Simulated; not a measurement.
Ge:
```xyz
2
Lattice="0.0000 2.8110 2.8110 2.8110 0.0000 2.8110 2.8110 2.8110 0.0000" Properties=species:S:1:pos:R:3 pbc="T T T"
Ge     0.0000     0.0000     0.0000
Ge     1.4055     1.4055     1.4055
```

Relaxed with LDA.

Question: Decompose the optical modes at the zone centre into irreducible representations, and say which are infrared and Raman allowed.

Answer: Point group m-3m: Γ_opt = T2g. Infrared: none. Raman: T2g.

Question: Assign frequencies (DFPT, LDA (plane waves, PAW)).

Answer: T2g 288 cm⁻¹.

Space group Fd-3m (diamond). Symmetry was held in the LDA relaxation; of distortions, only those at the zone centre were tested. The volume moved by -26 % from the start of the relaxation. The measured gap is 0.79 eV (static lattice; measured zero-point renormalisation of 52 meV added back; as given in Anna Miglio, Véronique Brousseau-Couture, Emile Godbout et al., npj Computational Materials (2020), arXiv:2011.12765), which this level misses. As this level gives no gap, phonon frequencies hold no LO–TO term and depend on the k-mesh and smearing (Fermi–Dirac, 0.1 eV here).

Potentials: the later of the program's two PAW sets.
